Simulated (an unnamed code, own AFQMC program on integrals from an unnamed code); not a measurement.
# SiH2 (singlet): quantum Monte Carlo beside coupled cluster as a fragment species, def2-TZVP

How near does AFQMC come to the top of the ladder for SiH2 (singlet)?

The runs use the unnamed code, Gaussian basis, and an in-house AFQMC program on its integrals; all values are calculated; def2-TZVP, frozen cores.

The runs, in order: PBE (unrestricted); CCSD(T) on RHF; r2SCAN (unrestricted); PBE0 (unrestricted); CCSDT(Q) on RHF; B3LYP (unrestricted); wB97M-V (unrestricted); B2PLYP (unrestricted); CCSDTQ on RHF; CCSD(T) on RHF; CCSD(T) on RHF; Phaseless AFQMC, CISD trial on RHF; UHF; CCSD(T) on UHF; CCSDT(Q) on UHF; CCSDTQ on UHF; Phaseless AFQMC, CISD trial on UHF.

## Step 1: What is computed

The geometry is a PBE0/def2-SVP stationary point (not a proven minimum).

3 atoms, charge 0, spin multiplicity 1.

Atoms are counted from 1 here; the program's logs count them from 0.

Bond lengths: Si1–H2 1.534 Å, Si1–H3 1.534 Å. Angles: H2–Si1–H3 91.2°.

## Step 2: PBE (unrestricted)

Contents of in.yaml:

```yaml
crystal:
  periodic: [false, false, false]
  atoms:
    - {symbol: Si, position_ang: [-0.153627, 1.002768, 0.079503]}
    - {symbol: H, position_ang: [0.439625, 1.971536, -0.951442]}
    - {symbol: H, position_ang: [0.466152, 1.800666, 1.233859]}
basis:
  gaussian: {orbitals: def2-TZVP}
magnetization: {spin_polarized: true, initial_magnetization: 0}
hamiltonian: {xc: {name: PBE}}
output: {orbitals: {seedname: orbitals}}
```

Command:

```sh
dft run in.yaml --threads 1 --pin off --events-out ev --progress --plain --max-ram 5632MiB --backend cpu
```

Log:

```text
Functional definition: PBE
  name "PBE"
  cite "Perdew, Burke & Ernzerhof, Phys. Rev. Lett. 77, 3865 (1996) doi:10.1103/PhysRevLett.77.3865"
  parent pbe
  parameter kappa = 0.804
  parameter beta = 0.06672455060314922
  exchange = pbe_x(kappa = kappa, mu = beta*pi^2/3)
  correlation = pbe_c(beta = beta)
340 factors; their error is unknown
mean field evaluation 1: about -7903.0118 eV, gradient 9.3e0 eV
mean field evaluation 2: about -7903.3789 eV, gradient 6.3e0 eV
mean field evaluation 4: about -7903.7684 eV, gradient 3.1e-1 eV
mean field evaluation 8: about -7903.7627 eV, gradient 1.6e-3 eV
mean field evaluation 16: about -7903.7627 eV, gradient 2.8e-6 eV
mean field -7903.76267487 eV, -290.4579209386 hartree, gradient 2.7e-6 eV, S^2 0.000000; 1 other end points of the search recorded, 0 dependent functions left out
reference -7903.76270409 eV, -290.4579220124 hartree; 8, 8 occupied and 41, 41 virtual orbitals, 340 factors
Total energy: -7903.76270409 eV, -290.4579220124 hartree
```

Run time: 0.78 s. Hardware: 1 thread of AMD EPYC 7R13 (Zen 3), shared host; peak memory 0.73 GiB.

From the report: ⟨S²⟩ of the determinant 0.000 (pure singlet: 0.00).

## Step 3: CCSD(T) on RHF

in.yaml, as its differences from that of step 2:

```diff
@@ -8,4 +8,3 @@
   gaussian: {orbitals: def2-TZVP}
-magnetization: {spin_polarized: true, initial_magnetization: 0}
-hamiltonian: {xc: {name: PBE}}
-output: {orbitals: {seedname: orbitals}}
+magnetization: {spin_polarized: false}
+correlation: {method: ccsd_t, electrons: outside_noble_gas, hamiltonian_folder: ham}
```

Command:

```sh
dft run in.yaml --threads 1 --pin off --events-out ev --progress --plain --max-ram 16896MiB --backend cuda --devices 0, --max-vram 18GiB
```

Log (excerpt; [...] marks lines left out):

```text
Functional definition: HF
  name "HF"
  cite "Fock, Z. Phys. 61, 126 (1930) doi:10.1007/BF01340294"
  parent pbe
[...]
318 factors; integrals over basis functions are off by at most 5.7e-4 eV
[...]
mean field -7891.99918758 eV, -290.0256207546 hartree, gradient 3.9e-6 eV, S^2 0.000000; 0 other end points of the search recorded, 0 dependent functions left out; unrestricted orbitals would lower it
5 core orbitals not correlated: weight in the atoms' cores, before any rotation towards them, 1.000 or more for the frozen orbitals, at most 0.000 for the correlated occupied ones
reference -7891.99918758 eV, -290.0256207546 hartree; 3, 3 occupied and 41, 41 virtual orbitals, 318 factors
second order -2.78418352 eV of doubles, -0.00000000 eV of singles
cycle   1  -3.31182998 eV  change   -5.3e-1 eV  update   6.4e-2
[...]
cycle  10  -3.56038090 eV  change   -6.7e-6 eV  update   2.7e-6
perturbative correction -0.09516803 eV, -0.0034973607 hartree
Total energy: -7895.65473652 eV, -290.1599597001 hartree
```

It took 1.8 s on 1 × NVIDIA H100 80GB HBM3 with 1 thread of AMD EPYC 7R13 (Zen 3), shared host; peak host memory 0.77 GiB.

From the report: correlation -3.6555 eV; T1 0.014; largest double amplitude 0.10.

This run also writes the integrals to the folder ham.

## Step 4: r2SCAN (unrestricted)

in.yaml, as its differences from that of step 3:

```diff
@@ -8,3 +8,3 @@
   gaussian: {orbitals: def2-TZVP}
-magnetization: {spin_polarized: false}
-correlation: {method: ccsd_t, electrons: outside_noble_gas, hamiltonian_folder: ham}
+magnetization: {spin_polarized: true, initial_magnetization: 0}
+hamiltonian: {xc: {name: r2SCAN}}
```

Command:

```sh
dft run in.yaml --threads 1 --pin off --events-out ev --progress --plain --max-ram 5632MiB --backend cpu
```

Log:

```text
Functional definition: r2SCAN
  name "r2SCAN"
  cite "Furness, Kaplan, Ning, Perdew & Sun, J. Phys. Chem. Lett. 11, 8208 (2020) doi:10.1021/acs.jpclett.0c02405"
  cite "Furness, Kaplan, Ning, Perdew & Sun, J. Phys. Chem. Lett. 11, 9248 (2020) doi:10.1021/acs.jpclett.0c03077"
  parent r2scan
  parameter k0 = 0.174
  parameter k1 = 0.065
  parameter a1 = 4.9479
  exchange = r2scan_x(k0 = k0, k1 = k1, a1 = a1)
  correlation = r2scan_c
340 factors; their error is unknown
mean field evaluation 1: about -7906.5658 eV, gradient 7.5e0 eV
mean field evaluation 2: about -7906.8589 eV, gradient 4.4e0 eV
mean field evaluation 4: about -7907.0368 eV, gradient 2.0e-1 eV
mean field evaluation 8: about -7907.0296 eV, gradient 2.2e-3 eV
mean field evaluation 16: about -7907.0490 eV, gradient 1.5e-2 eV
mean field evaluation 32: about -7906.9910 eV, gradient 2.5e0 eV
mean field -7907.04903322 eV, -290.5786923804 hartree, gradient 2.4e-5 eV, S^2 0.216622; 4 other end points of the search recorded, 0 dependent functions left out
reference -7907.04904443 eV, -290.5786927925 hartree; 8, 8 occupied and 41, 41 virtual orbitals, 340 factors
Total energy: -7907.04904443 eV, -290.5786927925 hartree
```

It took 2.6 s on 1 thread of AMD EPYC 7R13 (Zen 3), shared host; peak memory 0.73 GiB.

From the report: ⟨S²⟩ of the determinant 0.217 (pure singlet: 0.00).

## Step 5: PBE0 (unrestricted)

in.yaml, as its differences from that of step 4:

```diff
@@ -9,2 +9,3 @@
 magnetization: {spin_polarized: true, initial_magnetization: 0}
-hamiltonian: {xc: {name: r2SCAN}}
+hamiltonian: {xc: {name: PBE0}}
+output: {orbitals: {seedname: orbitals}}
```

Launched as before.

Log:

```text
Functional definition: PBE0
  name "PBE0"
  cite "Adamo & Barone, J. Chem. Phys. 110, 6158 (1999) doi:10.1063/1.478522"
  cite "Perdew, Burke & Ernzerhof, Phys. Rev. Lett. 77, 3865 (1996) doi:10.1103/PhysRevLett.77.3865"
  parent pbe
  parameter a = 0.25
  parameter kappa = 0.804
  parameter beta = 0.06672455060314922
  exchange = (1 - a)*pbe_x(kappa = kappa, mu = beta*pi^2/3) + a*exact_x
  correlation = pbe_c(beta = beta)
356 factors; their error is unknown
mean field evaluation 1: about -7904.1649 eV, gradient 6.4e0 eV
mean field evaluation 2: about -7904.4322 eV, gradient 2.7e0 eV
mean field evaluation 4: about -7904.4955 eV, gradient 1.1e-1 eV
mean field evaluation 8: about -7904.5282 eV, gradient 6.9e-3 eV
mean field evaluation 16: about -7904.0456 eV, gradient 3.0e0 eV
mean field -7904.52815497 eV, -290.4860518136 hartree, gradient 3.2e-6 eV, S^2 0.000000; 1 other end points of the search recorded, 0 dependent functions left out
reference -7904.52817682 eV, -290.4860526163 hartree; 8, 8 occupied and 41, 41 virtual orbitals, 356 factors
Total energy: -7904.52817682 eV, -290.4860526163 hartree
```

Run time: 0.93 s. Hardware: 1 thread of AMD EPYC 7R13 (Zen 3), shared host; peak memory 0.73 GiB.

From the report: ⟨S²⟩ of the determinant 0.000 (pure singlet: 0.00).

## Step 6: CCSDT(Q) on RHF

in.yaml, as its differences from that of step 5:

```diff
@@ -8,4 +8,3 @@
   gaussian: {orbitals: def2-TZVP}
-magnetization: {spin_polarized: true, initial_magnetization: 0}
-hamiltonian: {xc: {name: PBE0}}
-output: {orbitals: {seedname: orbitals}}
+magnetization: {spin_polarized: false}
+correlation: {method: ccsdt_q, electrons: outside_noble_gas}
```

Command:

```sh
dft run in.yaml --threads 1 --pin off --events-out ev --progress --plain --max-ram 16896MiB --backend cuda --devices 0, --max-vram 18GiB
```

Log (excerpt; [...] marks lines left out):

```text
Functional definition: HF
  name "HF"
  cite "Fock, Z. Phys. 61, 126 (1930) doi:10.1007/BF01340294"
  parent pbe
[...]
621 factors; integrals over basis functions are off by at most 2.1e-7 eV
[...]
mean field -7891.99919182 eV, -290.0256209104 hartree, gradient 1.0e-6 eV, S^2 0.000000; 0 other end points of the search recorded, 0 dependent functions left out; unrestricted orbitals would lower it
5 core orbitals not correlated: weight in the atoms' cores, before any rotation towards them, 1.000 or more for the frozen orbitals, at most 0.000 for the correlated occupied ones
reference -7891.99919182 eV, -290.0256209104 hartree; 3, 3 occupied and 41, 41 virtual orbitals, 621 factors
second order -2.78421051 eV of doubles, -0.00000000 eV of singles
cycle   1  -3.31182618 eV  change   -5.3e-1 eV  update   6.9e-2
[...]
cycle  14  -3.67706982 eV  change    3.2e-7 eV  update   2.2e-7
perturbative correction -0.00365668 eV, -0.0001343804 hartree
Total energy: -7895.67991832 eV, -290.1608851143 hartree
```

Wall time 2.6 s (1 × NVIDIA H100 80GB HBM3 with 1 thread of AMD EPYC 7R13 (Zen 3), shared host); peak host memory 0.78 GiB.

From the report: correlation -3.6807 eV; T1 0.015; largest double amplitude 0.11.

## Step 7: B3LYP (unrestricted)

in.yaml, as its differences from that of step 6:

```diff
@@ -8,3 +8,3 @@
   gaussian: {orbitals: def2-TZVP}
-magnetization: {spin_polarized: false}
-correlation: {method: ccsdt_q, electrons: outside_noble_gas}
+magnetization: {spin_polarized: true, initial_magnetization: 0}
+hamiltonian: {xc: {name: B3LYP}}
```

Command:

```sh
dft run in.yaml --threads 1 --pin off --events-out ev --progress --plain --max-ram 5632MiB --backend cpu
```

Log (excerpt; [...] marks lines left out):

```text
Functional definition: B3LYP
  name "B3LYP"
  cite "Stephens, Devlin, Chabalowski & Frisch, J. Phys. Chem. 98, 11623 (1994) doi:10.1021/j100096a001"
  cite "Becke, Phys. Rev. A 38, 3098 (1988) doi:10.1103/PhysRevA.38.3098"
  cite "Lee, Yang & Parr, Phys. Rev. B 37, 785 (1988) doi:10.1103/PhysRevB.37.785"
  cite "Vosko, Wilk & Nusair, Can. J. Phys. 58, 1200 (1980) doi:10.1139/p80-159"
[...]
349 factors; their error is unknown
[...]
mean field -7908.74600168 eV, -290.6410548213 hartree, gradient 3.8e-6 eV, S^2 0.000000; 1 other end points of the search recorded, 0 dependent functions left out
reference -7908.74618907 eV, -290.6410617075 hartree; 8, 8 occupied and 41, 41 virtual orbitals, 349 factors
Total energy: -7908.74618907 eV, -290.6410617075 hartree
```

Wall time 0.9 s (1 thread of AMD EPYC 7R13 (Zen 3), shared host); peak memory 0.73 GiB.

From the report: ⟨S²⟩ of the determinant 0.000 (pure singlet: 0.00).

## Step 8: wB97M-V (unrestricted)

in.yaml, as its differences from that of step 7:

```diff
@@ -9,2 +9,3 @@
 magnetization: {spin_polarized: true, initial_magnetization: 0}
-hamiltonian: {xc: {name: B3LYP}}
+hamiltonian: {xc: {name: wB97M-V}}
+output: {orbitals: {seedname: orbitals}}
```

The command is unchanged.

Log (excerpt; [...] marks lines left out):

```text
Functional definition: wB97M-V
  name "wB97M-V"
  cite "Mardirossian & Head-Gordon, J. Chem. Phys. 144, 214110 (2016) doi:10.1063/1.4952647"
  cite "Becke, J. Chem. Phys. 107, 8554 (1997) doi:10.1063/1.475007"
  cite "Vydrov & Van Voorhis, J. Chem. Phys. 133, 244103 (2010) doi:10.1063/1.3521275"
  # Of w^i u^j: cxij and so on, Table III.
[...]
  gx(w, u) = 1 - cx + cx01*u + cx10*w
  gss(w, u) = css00 + css04*u^4 + css10*w + css20*w^2 + css43*w^4*u^3
  gos(w, u) = cos00 + cos10*w + (cos20 + cos21*u)*w^2 + (cos60 + cos61*u)*w^6
[...]
      + integral(e_c_pw_mod_opposite_spin*gos(b97_w_opposite, b97_u_opposite)) + vv10(b, c)
340 factors; their error is unknown
94 factors; integrals over basis functions are off by at most 4.3e-5 eV
[...]
mean field -7907.30214702 eV, -290.5879941410 hartree, gradient 5.5e-5 eV, S^2 0.000000; 1 other end points of the search recorded, 0 dependent functions left out
reference -7907.30218219 eV, -290.5879954336 hartree; 8, 8 occupied and 41, 41 virtual orbitals, 340 factors
Total energy: -7907.30218219 eV, -290.5879954336 hartree
```

It took 2.2 s on 1 thread of AMD EPYC 7R13 (Zen 3), shared host; peak memory 0.73 GiB.

From the report: ⟨S²⟩ of the determinant 0.000 (pure singlet: 0.00).

## Step 9: B2PLYP (unrestricted)

in.yaml, as its differences from that of step 8:

```diff
@@ -9,3 +9,3 @@
 magnetization: {spin_polarized: true, initial_magnetization: 0}
-hamiltonian: {xc: {name: wB97M-V}}
-output: {orbitals: {seedname: orbitals}}
+hamiltonian: {xc: {name: B2PLYP}}
+correlation: {electrons: outside_noble_gas}
```

Launched as before.

Log (excerpt; [...] marks lines left out):

```text
Functional definition: B2PLYP
  name "B2PLYP"
  cite "Grimme, J. Chem. Phys. 124, 034108 (2006) doi:10.1063/1.2148954"
  cite "Becke, Phys. Rev. A 38, 3098 (1988) doi:10.1103/PhysRevA.38.3098"
  cite "Lee, Yang & Parr, Phys. Rev. B 37, 785 (1988) doi:10.1103/PhysRevB.37.785"
[...]
318 factors; integrals over basis functions are off by at most 5.7e-4 eV
[...]
mean field -7903.66012439 eV, -290.4541522782 hartree, gradient 4.3e-6 eV, S^2 0.045324; 4 other end points of the search recorded, 0 dependent functions left out
5 core orbitals not correlated: weight in the atoms' cores, before any rotation towards them, 1.000 or more for the frozen orbitals, at most 0.000 for the correlated occupied ones
reference -7903.66024255 eV, -290.4541566205 hartree; 3, 3 occupied and 41, 41 virtual orbitals, 318 factors
second order -3.47507635 eV of doubles, -0.00000000 eV of singles
Total energy: -7904.59851317 eV, -290.4886374296 hartree
```

Wall time 1.6 s (1 thread of AMD EPYC 7R13 (Zen 3), shared host); peak memory 0.73 GiB.

From the report: ⟨S²⟩ of the determinant 0.045 (pure singlet: 0.00).

## Step 10: CCSDTQ on RHF

in.yaml, as its differences from that of step 9:

```diff
@@ -8,4 +8,3 @@
   gaussian: {orbitals: def2-TZVP}
-magnetization: {spin_polarized: true, initial_magnetization: 0}
-hamiltonian: {xc: {name: B2PLYP}}
-correlation: {electrons: outside_noble_gas}
+magnetization: {spin_polarized: false}
+correlation: {method: ccsdtq, electrons: outside_noble_gas}
```

Command:

```sh
dft run in.yaml --threads 1 --pin off --events-out ev --progress --plain --max-ram 16896MiB --backend cuda --devices 0, --max-vram 18GiB
```

Log (excerpt; [...] marks lines left out):

```text
Functional definition: HF
  name "HF"
  cite "Fock, Z. Phys. 61, 126 (1930) doi:10.1007/BF01340294"
  parent pbe
[...]
621 factors; integrals over basis functions are off by at most 2.1e-7 eV
[...]
mean field -7891.99919182 eV, -290.0256209104 hartree, gradient 1.0e-6 eV, S^2 0.000000; 0 other end points of the search recorded, 0 dependent functions left out; unrestricted orbitals would lower it
5 core orbitals not correlated: weight in the atoms' cores, before any rotation towards them, 1.000 or more for the frozen orbitals, at most 0.000 for the correlated occupied ones
reference -7891.99919182 eV, -290.0256209104 hartree; 3, 3 occupied and 41, 41 virtual orbitals, 621 factors
second order -2.78421051 eV of doubles, -0.00000000 eV of singles
cycle   1  -3.31182618 eV  change   -5.3e-1 eV  update   6.9e-2
[...]
cycle  14  -3.68142202 eV  change    4.8e-7 eV  update   6.3e-7
Total energy: -7895.68061385 eV, -290.1609106743 hartree
```

Wall time 4.9 s (1 × NVIDIA H100 80GB HBM3 with 1 thread of AMD EPYC 7R13 (Zen 3), shared host); peak host memory 0.8 GiB.

From the report: correlation -3.6814 eV; T1 0.015; largest double amplitude 0.11.

## Step 11: CCSD(T) on RHF

in.yaml, as its differences from that of step 10:

```diff
@@ -7,4 +7,4 @@
 basis:
-  gaussian: {orbitals: def2-TZVP}
+  gaussian: {orbitals: def2-TZVPP}
 magnetization: {spin_polarized: false}
-correlation: {method: ccsdtq, electrons: outside_noble_gas}
+correlation: {method: ccsd_t, electrons: outside_noble_gas}
```

Launched as before.

Log (excerpt; [...] marks lines left out):

```text
Functional definition: HF
  name "HF"
  cite "Fock, Z. Phys. 61, 126 (1930) doi:10.1007/BF01340294"
  parent pbe
[...]
395 factors; integrals over basis functions are off by at most 6.3e-4 eV
[...]
mean field -7892.00812724 eV, -290.0259492808 hartree, gradient 6.6e-7 eV, S^2 0.000000; 0 other end points of the search recorded, 0 dependent functions left out; unrestricted orbitals would lower it
5 core orbitals not correlated: weight in the atoms' cores, before any rotation towards them, 1.000 or more for the frozen orbitals, at most 0.000 for the correlated occupied ones
reference -7892.00812724 eV, -290.0259492808 hartree; 3, 3 occupied and 62, 62 virtual orbitals, 395 factors
second order -2.98379198 eV of doubles, -0.00000000 eV of singles
cycle   1  -3.48906647 eV  change   -5.1e-1 eV  update   6.3e-2
[...]
cycle  10  -3.73412481 eV  change   -6.8e-6 eV  update   2.7e-6
perturbative correction -0.10214344 eV, -0.0037537023 hartree
Total energy: -7895.84439549 eV, -290.1669295389 hartree
```

Run time: 1.7 s. Hardware: 1 × NVIDIA H100 80GB HBM3 with 1 thread of AMD EPYC 7R13 (Zen 3), shared host; peak host memory 0.77 GiB.

From the report: correlation -3.8363 eV; T1 0.014; largest double amplitude 0.10.

## Step 12: CCSD(T) on RHF

in.yaml, as its differences from that of step 11:

```diff
@@ -7,3 +7,3 @@
 basis:
-  gaussian: {orbitals: def2-TZVPP}
+  gaussian: {orbitals: "def2-QZVPP.json"}
 magnetization: {spin_polarized: false}
```

The command is unchanged.

Log (excerpt; [...] marks lines left out):

```text
Functional definition: HF
  name "HF"
  cite "Fock, Z. Phys. 61, 126 (1930) doi:10.1007/BF01340294"
  parent pbe
[...]
754 factors; integrals over basis functions are off by at most 7.9e-4 eV
[...]
mean field -7892.24337590 eV, -290.0345945094 hartree, gradient 6.9e-6 eV, S^2 0.000000; 0 other end points of the search recorded, 0 dependent functions left out; unrestricted orbitals would lower it
5 core orbitals not correlated: weight in the atoms' cores, before any rotation towards them, 1.000 or more for the frozen orbitals, at most 0.000 for the correlated occupied ones
reference -7892.24337590 eV, -290.0345945094 hartree; 3, 3 occupied and 122, 122 virtual orbitals, 754 factors
second order -3.19054752 eV of doubles, -0.00000000 eV of singles
cycle   1  -3.63737045 eV  change   -4.5e-1 eV  update   6.2e-2
[...]
cycle  10  -3.87905544 eV  change   -4.3e-6 eV  update   4.3e-6
perturbative correction -0.11461067 eV, -0.0042118646 hartree
Total energy: -7896.23704201 eV, -290.1813590321 hartree
```

Wall time 2.2 s (1 × NVIDIA H100 80GB HBM3 with 1 thread of AMD EPYC 7R13 (Zen 3), shared host); peak host memory 0.78 GiB.

From the report: correlation -3.9937 eV; T1 0.015; largest double amplitude 0.09.

(Continued in part 2 of 2.)
